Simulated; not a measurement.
In the unnamed program at the PBE level (PAW), MgCO3 in the trigonal phase (R-3c; Mg on 6b, C on 6a, O on 18e) relaxes to a = 4.687 Å, c = 15.227 Å. Mg has 6 nearest neighbours from 2.13 Å (octahedral); C has 3 nearest neighbours from 1.29 Å (trigonal planar). Its formation energy from the elements is -2.02 eV/atom, with no fitted shifts.

It is gapped at this level: 5.02 eV (indirect).

Measured, for comparison: ΔH_f (eV/atom) -2.30 [room temperature; 298 K; as given in Tim J B Holland, Eleanor C R Green, Roger Powell, Journal of Petrology (2018), doi:10.1093/petrology/egy048] against -2.02. The calculation is for a static lattice.

The first step of the workflow began from a Materials Project structure, measured or hypothetical; the Crystallography Open Database files this formula in space group No. 167, but the cells were not matched. Whether it is the stable phase at ambient conditions was not checked. The cell was relaxed with PBE under the symmetry of its start; its stability against distortions is not shown here. The references are the lowest solids computed at this level, not always the standard phases (solids in place of the gases).

Potentials: the later of the program's two PAW sets.
